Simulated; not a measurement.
With the unnamed program at the PBEsol level (PAW), BeO in the wurtzite structure (P6_3mc) relaxes to a = 2.693 Å, c = 4.373 Å. Be has 4 nearest neighbours from 1.64 Å (tetrahedral); O has 4 nearest neighbours from 1.64 Å (tetrahedral). Its formation energy from the elements is -2783 meV/atom, with no fitted shifts.

It is gapped at this level: 7.51 eV (direct). The valence maximum lies at Γ and the conduction minimum at Γ. HSE06 on the same cell gives 9.55 eV. The electron mass is 0.54, 0.61, 0.61 mₑ (principal values). The hole mass is 0.38, 3.4, 3.4 mₑ (principal values).

The bulk modulus is 218 GPa. The relaxed-ion elastic constants in GPa are C11 = 437, C12 = 125, C13 = 89.7, C33 = 475, C44 = 138. The elastic constants imply a Debye temperature near 1240 K. Perturbation theory gives ε∞ = 3.11 (xx = yy), 3.17 (zz). Letting the ions move raises it to ε0 = 6.83 (xx = yy), 7.64 (zz). Born charges are Be +1.81, O -1.81 e. The phonon dispersion is stable (no imaginary branch). Without the LO–TO term the highest mode at Γ lies at 871 cm⁻¹.

Measured, for comparison: gap (eV) 11.29 [Γ/Γ; static lattice; as given in Anna Miglio, Véronique Brousseau-Couture, Emile Godbout et al., npj Computational Materials (2020), arXiv:2011.12765] against 7.51; HSE06 9.55; ε∞ 2.95 [temperature not stated; as given in Jiangang He, Cesare Franchini, Journal of Physics Condensed Matter (2017), arXiv:1706.08159] against 3.13; K_Hill (GPa) 224 [temperature not stated; as given in Cormac Toher, Corey Oses, Jose J. Plata et al., Physical Review Materials (2017), arXiv:1611.05714] against 218. The calculation is for a static lattice.

The cell was relaxed with PBEsol under the symmetry of its start. The references are the lowest solids computed at this level, not always the standard phases (solids in place of the gases).

Potentials: the later of the program's two PAW sets.
